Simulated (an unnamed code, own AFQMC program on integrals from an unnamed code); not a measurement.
# C₂H₄N (doublet): AFQMC on the coupled-cluster ladder as a fragment species, def2-TZVP

How near does AFQMC come to the top of the ladder for C₂H₄N (doublet)?

Method: def2-TZVP, frozen cores; program: unnamed code, Gaussian basis, and an in-house AFQMC program on its integrals; all values are calculated.

To be run: PBE (unrestricted); r2SCAN (unrestricted); CCSD(T) on UHF; PBE0 (unrestricted); B3LYP (unrestricted); CCSD(T) on UHF; wB97M-V (unrestricted); B2PLYP (unrestricted); CCSD(T) on UHF; Phaseless AFQMC, CISD trial on UHF.

## 1. The system

The geometry is a PBE0/def2-SVP stationary point (not a proven minimum).

7 atoms, charge 0, spin multiplicity 2.

Atoms are counted from 1 here; the program's logs count them from 0.

Bond lengths: C1–N2 1.315 Å, C1–H4 1.106 Å, C1–H5 1.095 Å, N2–C3 1.315 Å, C3–H6 1.106 Å, C3–H7 1.095 Å. Angles: N2–C1–H4 122.6°, N2–C1–H5 119.2°, H4–C1–H5 118.3°, C1–N2–C3 120.0°, N2–C3–H6 122.6°, N2–C3–H7 119.2°, H6–C3–H7 118.3°.

## 2. PBE (unrestricted)

in.yaml reads:

```yaml
crystal:
  periodic: [false, false, false]
  atoms:
    - {symbol: C, position_ang: [-0.721298, 0.710782, -0.819302]}
    - {symbol: N, position_ang: [0.480349, 0.558531, -0.307501]}
    - {symbol: C, position_ang: [0.658162, -0.233979, 0.726625]}
    - {symbol: H, position_ang: [-1.610337, 0.193313, -0.414345]}
    - {symbol: H, position_ang: [-0.854740, 1.374107, -1.680101]}
    - {symbol: H, position_ang: [-0.171636, -0.791835, 1.198193]}
    - {symbol: H, position_ang: [1.664120, -0.351019, 1.142691]}
basis:
  gaussian: {orbitals: def2-TZVP}
magnetization: {spin_polarized: true, initial_magnetization: 1}
hamiltonian: {xc: {name: PBE}}
output: {orbitals: {seedname: orbitals}}
```

Launch:

```
$ dft run in.yaml --threads 1 --pin off --events-out ev --progress --plain --max-ram 5120MiB --backend cpu
```

The program printed:

```text
Functional definition: PBE
  name "PBE"
  cite "Perdew, Burke & Ernzerhof, Phys. Rev. Lett. 77, 3865 (1996) doi:10.1103/PhysRevLett.77.3865"
  parent pbe
  parameter kappa = 0.804
  parameter beta = 0.06672455060314922
  exchange = pbe_x(kappa = kappa, mu = beta*pi^2/3)
  correlation = pbe_c(beta = beta)
691 factors; their error is unknown
mean field evaluation 1: about -3616.3209 eV, gradient 3.9e1 eV
mean field evaluation 2: about -3600.0109 eV, gradient 6.8e1 eV
mean field evaluation 4: about -3623.6435 eV, gradient 5.4e0 eV
mean field evaluation 8: about -3623.7333 eV, gradient 6.0e-2 eV
mean field evaluation 16: about -3623.7333 eV, gradient 3.1e-5 eV
mean field -3623.73327327 eV, -133.1697415382 hartree, gradient 3.1e-5 eV, S^2 0.764641; 0 other end points of the search recorded, 0 dependent functions left out
reference -3623.73330758 eV, -133.1697427990 hartree; 12, 11 occupied and 105, 106 virtual orbitals, 691 factors
Total energy: -3623.73330758 eV, -133.1697427990 hartree
```

It took 1.8 s on 1 thread of AMD EPYC 7R13 (Zen 3), shared host; peak memory 1.7 GiB.

From the report: ⟨S²⟩ of the determinant 0.765 (pure doublet: 0.75).

## 3. r2SCAN (unrestricted)

Changes to in.yaml since step 2:

```diff
@@ -13,3 +13,2 @@
 magnetization: {spin_polarized: true, initial_magnetization: 1}
-hamiltonian: {xc: {name: PBE}}
-output: {orbitals: {seedname: orbitals}}
+hamiltonian: {xc: {name: r2SCAN}}
```

Launched as before.

The program printed:

```text
Functional definition: r2SCAN
  name "r2SCAN"
  cite "Furness, Kaplan, Ning, Perdew & Sun, J. Phys. Chem. Lett. 11, 8208 (2020) doi:10.1021/acs.jpclett.0c02405"
  cite "Furness, Kaplan, Ning, Perdew & Sun, J. Phys. Chem. Lett. 11, 9248 (2020) doi:10.1021/acs.jpclett.0c03077"
  parent r2scan
  parameter k0 = 0.174
  parameter k1 = 0.065
  parameter a1 = 4.9479
  exchange = r2scan_x(k0 = k0, k1 = k1, a1 = a1)
  correlation = r2scan_c
691 factors; their error is unknown
mean field evaluation 1: about -3620.3037 eV, gradient 3.6e1 eV
mean field evaluation 2: about -3613.5902 eV, gradient 5.1e1 eV
mean field evaluation 4: about -3626.2892 eV, gradient 2.9e0 eV
mean field evaluation 8: about -3626.3333 eV, gradient 6.4e-2 eV
mean field evaluation 16: about -3626.3083 eV, gradient 6.5e-5 eV
mean field -3626.30833288 eV, -133.2643732331 hartree, gradient 6.6e-5 eV, S^2 0.792758; 0 other end points of the search recorded, 0 dependent functions left out
reference -3626.30834398 eV, -133.2643736413 hartree; 12, 11 occupied and 105, 106 virtual orbitals, 691 factors
Total energy: -3626.30834398 eV, -133.2643736413 hartree
```

It took 3.3 s on 1 thread of AMD EPYC 7R13 (Zen 3), shared host; peak memory 1.7 GiB.

From the report: ⟨S²⟩ of the determinant 0.793 (pure doublet: 0.75).

## 4. CCSD(T) on UHF

Changes to in.yaml since step 3:

```diff
@@ -13,2 +13,2 @@
 magnetization: {spin_polarized: true, initial_magnetization: 1}
-hamiltonian: {xc: {name: r2SCAN}}
+correlation: {method: ccsd_t, electrons: outside_noble_gas, hamiltonian_folder: ham}
```

Launch:

```
$ dft run in.yaml --threads 1 --pin off --events-out ev --progress --plain --max-ram 15360MiB --backend cuda --devices 0, --max-vram 18GiB
```

The program printed, cut to the lines that bear on the results:

```text
Functional definition: HF
  name "HF"
  cite "Fock, Z. Phys. 61, 126 (1930) doi:10.1007/BF01340294"
  parent pbe
[...]
793 factors; integrals over basis functions are off by at most 9.6e-4 eV
[...]
mean field -3605.72556538 eV, -132.5079704791 hartree, gradient 3.5e-6 eV, S^2 0.963269; 0 other end points of the search recorded, 0 dependent functions left out
3 core orbitals not correlated: weight in the atoms' cores, before any rotation towards them, 1.000 or more for the frozen orbitals, at most 0.000 for the correlated occupied ones
reference -3605.72556538 eV, -132.5079704791 hartree; 9, 8 occupied and 105, 106 virtual orbitals, 793 factors
second order -12.90992637 eV of doubles, -0.00000000 eV of singles
cycle   1  -13.41359232 eV  change   -5.0e-1 eV  update   9.5e-2
[...]
cycle  10  -14.04308906 eV  change    1.2e-5 eV  update   1.3e-5
perturbative correction -0.59916776 eV, -0.0220190089 hartree
Total energy: -3620.36782220 eV, -133.0460634923 hartree
```

Wall time 5.5 s (1 × NVIDIA H100 80GB HBM3 with 1 thread of AMD EPYC 7R13 (Zen 3), shared host); peak host memory 1.7 GiB.

From the report: ⟨S²⟩ of the determinant 0.963 (pure doublet: 0.75); correlation -14.6423 eV; T1 0.031; largest double amplitude 0.08.

This run also writes the integrals to the folder ham.

## 5. PBE0 (unrestricted)

Changes to in.yaml since step 4:

```diff
@@ -13,2 +13,3 @@
 magnetization: {spin_polarized: true, initial_magnetization: 1}
-correlation: {method: ccsd_t, electrons: outside_noble_gas, hamiltonian_folder: ham}
+hamiltonian: {xc: {name: PBE0}}
+output: {orbitals: {seedname: orbitals}}
```

Launch:

```
$ dft run in.yaml --threads 1 --pin off --events-out ev --progress --plain --max-ram 5120MiB --backend cpu
```

The program printed:

```text
Functional definition: PBE0
  name "PBE0"
  cite "Adamo & Barone, J. Chem. Phys. 110, 6158 (1999) doi:10.1063/1.478522"
  cite "Perdew, Burke & Ernzerhof, Phys. Rev. Lett. 77, 3865 (1996) doi:10.1103/PhysRevLett.77.3865"
  parent pbe
  parameter a = 0.25
  parameter kappa = 0.804
  parameter beta = 0.06672455060314922
  exchange = (1 - a)*pbe_x(kappa = kappa, mu = beta*pi^2/3) + a*exact_x
  correlation = pbe_c(beta = beta)
691 factors; their error is unknown
mean field evaluation 1: about -3619.4936 eV, gradient 3.1e1 eV
mean field evaluation 2: about -3617.0240 eV, gradient 3.9e1 eV
mean field evaluation 4: about -3623.9820 eV, gradient 1.8e0 eV
mean field evaluation 8: about -3624.0015 eV, gradient 3.8e-2 eV
mean field evaluation 16: about -3623.9980 eV, gradient 4.9e-5 eV
mean field -3623.99798062 eV, -133.1794693537 hartree, gradient 1.3e-5 eV, S^2 0.786708; 0 other end points of the search recorded, 0 dependent functions left out
reference -3623.99800549 eV, -133.1794702677 hartree; 12, 11 occupied and 105, 106 virtual orbitals, 691 factors
Total energy: -3623.99800549 eV, -133.1794702677 hartree
```

It took 2.2 s on 1 thread of AMD EPYC 7R13 (Zen 3), shared host; peak memory 1.7 GiB.

From the report: ⟨S²⟩ of the determinant 0.787 (pure doublet: 0.75).

## 6. B3LYP (unrestricted)

Changes to in.yaml since step 5:

```diff
@@ -13,3 +13,2 @@
 magnetization: {spin_polarized: true, initial_magnetization: 1}
-hamiltonian: {xc: {name: PBE0}}
-output: {orbitals: {seedname: orbitals}}
+hamiltonian: {xc: {name: B3LYP}}
```

The command is unchanged.

The program printed, cut to the lines that bear on the results:

```text
Functional definition: B3LYP
  name "B3LYP"
  cite "Stephens, Devlin, Chabalowski & Frisch, J. Phys. Chem. 98, 11623 (1994) doi:10.1021/j100096a001"
  cite "Becke, Phys. Rev. A 38, 3098 (1988) doi:10.1103/PhysRevA.38.3098"
  cite "Lee, Yang & Parr, Phys. Rev. B 37, 785 (1988) doi:10.1103/PhysRevB.37.785"
  cite "Vosko, Wilk & Nusair, Can. J. Phys. 58, 1200 (1980) doi:10.1139/p80-159"
[...]
691 factors; their error is unknown
[...]
mean field -3628.59977063 eV, -133.3485820174 hartree, gradient 4.2e-5 eV, S^2 0.776220; 0 other end points of the search recorded, 0 dependent functions left out
reference -3628.59999315 eV, -133.3485901947 hartree; 12, 11 occupied and 105, 106 virtual orbitals, 691 factors
Total energy: -3628.59999315 eV, -133.3485901947 hartree
```

Run time: 2.1 s. Hardware: 1 thread of AMD EPYC 7R13 (Zen 3), shared host; peak memory 1.7 GiB.

From the report: ⟨S²⟩ of the determinant 0.776 (pure doublet: 0.75).

## 7. CCSD(T) on UHF

Changes to in.yaml since step 6:

```diff
@@ -11,4 +11,4 @@
 basis:
-  gaussian: {orbitals: def2-TZVP}
+  gaussian: {orbitals: def2-TZVPP}
 magnetization: {spin_polarized: true, initial_magnetization: 1}
-hamiltonian: {xc: {name: B3LYP}}
+correlation: {method: ccsd_t, electrons: outside_noble_gas}
```

Launch:

```
$ dft run in.yaml --threads 1 --pin off --events-out ev --progress --plain --max-ram 15360MiB --backend cuda --devices 0, --max-vram 18GiB
```

The program printed, cut to the lines that bear on the results:

```text
Functional definition: HF
  name "HF"
  cite "Fock, Z. Phys. 61, 126 (1930) doi:10.1007/BF01340294"
  parent pbe
[...]
886 factors; integrals over basis functions are off by at most 7.4e-4 eV
[...]
mean field -3605.76160708 eV, -132.5092949873 hartree, gradient 3.8e-6 eV, S^2 0.963373; 0 other end points of the search recorded, 0 dependent functions left out
3 core orbitals not correlated: weight in the atoms' cores, before any rotation towards them, 1.000 or more for the frozen orbitals, at most 0.000 for the correlated occupied ones
reference -3605.76160708 eV, -132.5092949873 hartree; 9, 8 occupied and 137, 138 virtual orbitals, 886 factors
second order -13.19996124 eV of doubles, -0.00000000 eV of singles
cycle   1  -13.66709273 eV  change   -4.7e-1 eV  update   9.5e-2
[...]
cycle  10  -14.29239531 eV  change    1.6e-5 eV  update   1.3e-5
perturbative correction -0.61511470 eV, -0.0226050483 hartree
Total energy: -3620.66911710 eV, -133.0571358756 hartree
```

Wall time 4.1 s (1 × NVIDIA H100 80GB HBM3 with 1 thread of AMD EPYC 7R13 (Zen 3), shared host); peak host memory 1.7 GiB.

From the report: ⟨S²⟩ of the determinant 0.963 (pure doublet: 0.75); correlation -14.9075 eV; T1 0.031; largest double amplitude 0.08.

## 8. wB97M-V (unrestricted)

Changes to in.yaml since step 7:

```diff
@@ -11,4 +11,5 @@
 basis:
-  gaussian: {orbitals: def2-TZVPP}
+  gaussian: {orbitals: def2-TZVP}
 magnetization: {spin_polarized: true, initial_magnetization: 1}
-correlation: {method: ccsd_t, electrons: outside_noble_gas}
+hamiltonian: {xc: {name: wB97M-V}}
+output: {orbitals: {seedname: orbitals}}
```

Launch:

```
$ dft run in.yaml --threads 1 --pin off --events-out ev --progress --plain --max-ram 5120MiB --backend cpu
```

The program printed, cut to the lines that bear on the results:

```text
Functional definition: wB97M-V
  name "wB97M-V"
  cite "Mardirossian & Head-Gordon, J. Chem. Phys. 144, 214110 (2016) doi:10.1063/1.4952647"
  cite "Becke, J. Chem. Phys. 107, 8554 (1997) doi:10.1063/1.475007"
  cite "Vydrov & Van Voorhis, J. Chem. Phys. 133, 244103 (2010) doi:10.1063/1.3521275"
  # Of w^i u^j: cxij and so on, Table III.
[...]
  gx(w, u) = 1 - cx + cx01*u + cx10*w
  gss(w, u) = css00 + css04*u^4 + css10*w + css20*w^2 + css43*w^4*u^3
  gos(w, u) = cos00 + cos10*w + (cos20 + cos21*u)*w^2 + (cos60 + cos61*u)*w^6
[...]
      + integral(e_c_pw_mod_opposite_spin*gos(b97_w_opposite, b97_u_opposite)) + vv10(b, c)
691 factors; their error is unknown
192 factors; integrals over basis functions are off by at most 1.3e-5 eV
[...]
mean field -3626.61100355 eV, -133.2754961753 hartree, gradient 2.8e-5 eV, S^2 0.780020; 0 other end points of the search recorded, 0 dependent functions left out
reference -3626.61104211 eV, -133.2754975922 hartree; 12, 11 occupied and 105, 106 virtual orbitals, 691 factors
Total energy: -3626.61104211 eV, -133.2754975922 hartree
```

Wall time 6.5 s (1 thread of AMD EPYC 7R13 (Zen 3), shared host); peak memory 1.7 GiB.

From the report: ⟨S²⟩ of the determinant 0.780 (pure doublet: 0.75).

## 9. B2PLYP (unrestricted)

Changes to in.yaml since step 8:

```diff
@@ -13,3 +13,3 @@
 magnetization: {spin_polarized: true, initial_magnetization: 1}
-hamiltonian: {xc: {name: wB97M-V}}
-output: {orbitals: {seedname: orbitals}}
+hamiltonian: {xc: {name: B2PLYP}}
+correlation: {electrons: outside_noble_gas}
```

The command is unchanged.

The program printed, cut to the lines that bear on the results:

```text
Functional definition: B2PLYP
  name "B2PLYP"
  cite "Grimme, J. Chem. Phys. 124, 034108 (2006) doi:10.1063/1.2148954"
  cite "Becke, Phys. Rev. A 38, 3098 (1988) doi:10.1103/PhysRevA.38.3098"
  cite "Lee, Yang & Parr, Phys. Rev. B 37, 785 (1988) doi:10.1103/PhysRevB.37.785"
[...]
793 factors; integrals over basis functions are off by at most 9.6e-4 eV
[...]
mean field -3620.71272858 eV, -133.0587385682 hartree, gradient 6.7e-6 eV, S^2 0.826381; 0 other end points of the search recorded, 0 dependent functions left out
3 core orbitals not correlated: weight in the atoms' cores, before any rotation towards them, 1.000 or more for the frozen orbitals, at most 0.000 for the correlated occupied ones
reference -3620.71286628 eV, -133.0587436285 hartree; 9, 8 occupied and 105, 106 virtual orbitals, 793 factors
second order -16.19226409 eV of doubles, -0.00000000 eV of singles
Total energy: -3625.08477758 eV, -133.2194084055 hartree
```

It took 3 s on 1 thread of AMD EPYC 7R13 (Zen 3), shared host; peak memory 1.7 GiB.

From the report: ⟨S²⟩ of the determinant 0.826 (pure doublet: 0.75).

## 10. CCSD(T) on UHF

Changes to in.yaml since step 9:

```diff
@@ -11,5 +11,4 @@
 basis:
-  gaussian: {orbitals: def2-TZVP}
+  gaussian: {orbitals: "def2-QZVPP.json"}
 magnetization: {spin_polarized: true, initial_magnetization: 1}
-hamiltonian: {xc: {name: B2PLYP}}
-correlation: {electrons: outside_noble_gas}
+correlation: {method: ccsd_t, electrons: outside_noble_gas}
```

Launch:

```
$ dft run in.yaml --threads 1 --pin off --events-out ev --progress --plain --max-ram 15360MiB --backend cuda --devices 0, --max-vram 18GiB
```

The program printed, cut to the lines that bear on the results:

```text
Functional definition: HF
  name "HF"
  cite "Fock, Z. Phys. 61, 126 (1930) doi:10.1007/BF01340294"
  parent pbe
[...]
1750 factors; integrals over basis functions are off by at most 7.7e-4 eV
[...]
mean field -3605.92667006 eV, -132.5153609400 hartree, gradient 3.2e-6 eV, S^2 0.963657; 0 other end points of the search recorded, 0 dependent functions left out
3 core orbitals not correlated: weight in the atoms' cores, before any rotation towards them, 1.000 or more for the frozen orbitals, at most 0.000 for the correlated occupied ones
reference -3605.92667006 eV, -132.5153609400 hartree; 9, 8 occupied and 279, 280 virtual orbitals, 1750 factors
second order -14.11994219 eV of doubles, -0.00000000 eV of singles
cycle   1  -14.41436005 eV  change   -2.9e-1 eV  update   9.6e-2
[...]
cycle  11  -15.05197646 eV  change   -1.6e-5 eV  update   5.6e-6
perturbative correction -0.67896845 eV, -0.0249516305 hartree
Total energy: -3621.65761498 eV, -133.0934625026 hartree
```

Wall time 15 s (1 × NVIDIA H100 80GB HBM3 with 1 thread of AMD EPYC 7R13 (Zen 3), shared host); peak host memory 1.7 GiB.

From the report: ⟨S²⟩ of the determinant 0.964 (pure doublet: 0.75); correlation -15.7309 eV; T1 0.031; largest double amplitude 0.06.

## 11. Phaseless AFQMC, CISD trial on UHF

It reads the integrals that the CCSD(T) run on this determinant wrote.

Launch:

```
$ afqmc ham --method phaseless --trial cisd --walkers 1000 --populations 20 --least-time 60 --time-step 0.005 --steps-per-block 50 --equilibration-blocks 28 --max-blocks 4000 --target-error 0.00024 --factor-cut 1e-05 --start spin_pure --seed 7745 --release-times 0.24,0.51,0.99,1.5 --release-step 0.03 --release-every 4 --taylor-order 6
```

The program printed:

```text
orbitals 114  electrons 9 8  factors 793 of 793
reference energy -132.50797048 Eh
CCSD correlation -0.51607468 Eh in 12 cycles, weight of the determinant in the CISD state 0.8155
energy of the start -132.998510 Eh
 block  time / (1/Eh)  mean weight  energy / Eh
     1     0.250  1.0002  -133.008159
     2     0.500  1.0005  -133.023819
     3     0.750  0.9999  -133.032602
     4     1.000  1.0002  -133.040686
     5     1.250  1.0002  -133.042558
     6     1.500  0.9998  -133.044741
     7     1.750  0.9995  -133.045476
     8     2.000  0.9999  -133.045406
     9     2.250  1.0003  -133.045104
    10     2.500  1.0003  -133.047575
    11     2.750  1.0002  -133.052931
    16     4.000  0.9998  -133.045696
    21     5.250  0.9999  -133.049616
    26     6.500  1.0004  -133.044104
    31     7.750  0.9992  -133.046672
    36     9.000  1.0013  -133.046843
    41    10.250  1.0004  -133.049112
    46    11.500  0.9996  -133.044541
    51    12.750  0.9992  -133.046418
    56    14.000  0.9999  -133.044344
    61    15.250  0.9993  -133.045603
    66    16.500  1.0001  -133.047093
    71    17.750  1.0005  -133.045519
    76    19.000  0.9997  -133.048428
    81    20.250  0.9998  -133.051198
    86    21.500  0.9994  -133.049864
    91    22.750  1.0000  -133.049739
    96    24.000  1.0001  -133.048633
   101    25.250  1.0006  -133.048429
   106    26.500  0.9993  -133.050940
   111    27.750  0.9994  -133.050610
   116    29.000  1.0002  -133.048433
   121    30.250  1.0009  -133.048171
   126    31.500  1.0002  -133.048242
   131    32.750  0.9996  -133.047756
   136    34.000  1.0006  -133.044793
   141    35.250  1.0002  -133.048249
   146    36.500  0.9999  -133.046675
   151    37.750  1.0000  -133.046413
   156    39.000  1.0009  -133.042715
   161    40.250  1.0015  -133.047891
   166    41.500  0.9994  -133.048292
   171    42.750  1.0006  -133.046665
   176    44.000  0.9997  -133.043168
   181    45.250  1.0008  -133.048713
   186    46.500  0.9999  -133.045125
   191    47.750  0.9994  -133.052036
   196    49.000  1.0007  -133.048990
   201    50.250  1.0000  -133.047254
   206    51.500  1.0000  -133.045048
   211    52.750  0.9999  -133.051944
error from the spread of 20 populations
released: time / (1/Eh)  energy / Eh  error  mean overlap
  0.24  -133.048172  0.000309  0.9993
  0.51  -133.048861  0.000354  0.9885
  0.99  -133.048377  0.000391  0.9816
  1.50  -133.048294  0.000610  0.9712
energy -133.047876 +/- 0.000332 Eh
```

Hardware: 1 × NVIDIA H100 80GB HBM3 with 2 threads of AMD EPYC 7R13 (Zen 3), shared host.

Energy -3620.4171 ± 0.0090 eV. Caveats: constraint bias not in the error.

## 12. All levels side by side

On the UHF determinant, counted from CCSD(T) (a yardstick, not exact):

```csv
level,energy (eV),from CCSD(T) (kcal/mol),statistical error (kcal/mol)
HF,-3605.7256,+337.66,
MP2,-3618.6355,+39.95,
CCSD,-3619.7687,+13.82,
CCSD(T),-3620.3678,0.00,
"Phaseless AFQMC, CISD trial, step 0.005, 1000 walkers",-3620.4171,-1.14,0.21
```

The functionals' totals stand on their own zeros and serve differences with other points: PBE -3623.733 eV; r2SCAN -3626.308 eV; PBE0 -3623.998 eV; B3LYP -3628.600 eV; wB97M-V -3626.611 eV; B2PLYP -3625.085 eV.

## 13. Summary of results

| quantity | value |
| --- | --- |
| Phaseless AFQMC, CISD trial on UHF from CCSD(T) | -1.14 ± 0.21 kcal/mol |

On UHF the phaseless walk with the CISD trial lies -1.14 kcal/mol from CCSD(T), 5 times its error bar. Error bars are statistical and leave out the constraint, the time step and what remains of the start.
